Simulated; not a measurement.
**MgH (doublet): trial inputs and their diagnosis at distance Mg1–H2 = 2.140 Å**

2 inputs are run for MgH (doublet) as typed; the log has to tell whether the result can be used and what must change.

Program: an electronic-structure code, Gaussian basis. Level of theory: the settings change from run to run. These are calculated values, not measurements.

24 further runs of the same task are left out: 8 for a known fault of the program, 15 that didn't finish, 1 set aside as unsound or not needed. Runs told in other sessions of the task aren't counted.

### 1 The system

The geometry derives from a PBE0/def2-TZVP stationary point (not a proven minimum). One bond is set to the value named and the two fragments are kept rigid.

2 atoms, charge 0, spin multiplicity 2.

Atoms are counted from 1 here; the program's logs count them from 0.

Bond lengths: Mg1–H2 2.140 Å.

### 2 Try 1

The input, in.yaml:

```yaml
crystal:
  periodic: [false, false, false]
  atoms:
    - {symbol: Mg, position_ang: [0.000000, 0.000000, 0.000000]}
    - {symbol: H, position_ang: [0.000000, 0.000000, 2.140000]}
basis:
  gaussian: {orbitals: STO-3G}
magnetization: {spin_polarized: false, initial_magnetization: 1}
hamiltonian: {xc: r2scan}
correlation: {method: sc_nevpt2, electrons: valence, active_space: {window: {electrons: 3, orbitals: 3}}}
```

On the command line:

```bash
> dft run in.yaml --threads 1 --pin off --events-out ev --progress --plain --max-ram 2393MiB
```

Standard output:

```text
Error: invalid value for `correlation.active_space`: it starts from restricted Hartree–Fock orbitals; set hamiltonian.xc: hf without magnetization.spin_polarized
```

Wall time 0.03 s (1 thread of AMD EPYC 7B13, shared host).

What is wrong: The run was refused. An active space is asked on a functional's orbitals. Fix: start from Hartree-Fock.

### 3 Try 2

The input, in.yaml:

```yaml
crystal:
  periodic: [false, false, false]
  atoms:
    - {symbol: Mg, position_ang: [0.000000, 0.300000, 2.190000]}
    - {symbol: H, position_ang: [0.000000, 0.000000, 2.140000]}
basis:
  gaussian: {orbitals: "6-31G*"}
magnetization: {spin_polarized: false, initial_magnetization: 1}
correlation: {method: fic_nevpt4_sd, electrons: outside_noble_gas, active_space: {window: {electrons: 1, orbitals: 6}, states: [{multiplicity: 2, weights: [1, 1]}], root: 1}}
```

Same command.

Standard output, cut to the lines that bear on the results:

```text
Functional definition: HF
  name "HF"
  cite "Fock, Z. Phys. 61, 126 (1930) doi:10.1007/BF01340294"
  parent pbe
[...]
281 factors; integrals over basis functions are off by at most 8.5e-8 eV
[...]
a density is far from that of the atoms, so the factors are made again for it
295 factors; integrals over basis functions are off by at most 1.9e-8 eV
[...]
mean field -5302.48073676 eV, -194.8625729254 hartree, gradient 2.4e-6 eV, S^2 0.750000; 8 other end points of the search recorded, 0 dependent functions left out
reference -5302.48073676 eV, -194.8625729254 hartree; 7, 6 occupied and 14, 15 virtual orbitals, 295 factors
state -5302.45306654 eV, -194.8615560636 hartree
state -5302.02433633 eV, -194.8458005190 hartree
state -5302.45306654 eV, -194.8615560636 hartree; corrected -5303.61186494 eV, -194.9041411195 hartree
state -5302.02433633 eV, -194.8458005190 hartree; corrected -5303.25919990 eV, -194.8911809183 hartree
WARN: 4 active orbitals are nearly empty or full. The corrections depend on them more than the energy does, and are more stable in an active space without them
Total energy: -5303.25919990 eV, -194.8911809183 hartree
```

It took 0.88 s on 1 thread of AMD EPYC 7B13, shared host.

Diagnosis: The run converged, which proves nothing about the input. One atom lies on top of another. The shortest distance is 0.30 Å, against 2.14 Å in the geometry of step 1. Its energy belongs to another geometry. Fix: restore its position.

### 4 Summary

```tsv
try	level	ended	cause	time
1	NEVPT2(3,3)/STO-3G	refused	an active space is asked on a functional's orbitals	0.03 s
2	NEVPT4(SD)(1,6)/6-31G*	converged	one atom lies on top of another	0.88 s
```

1 refused, 1 converged. The input that converges on a wrong geometry or spin is the dangerous one: no error points at it, so geometry and ⟨S²⟩ have to be checked.
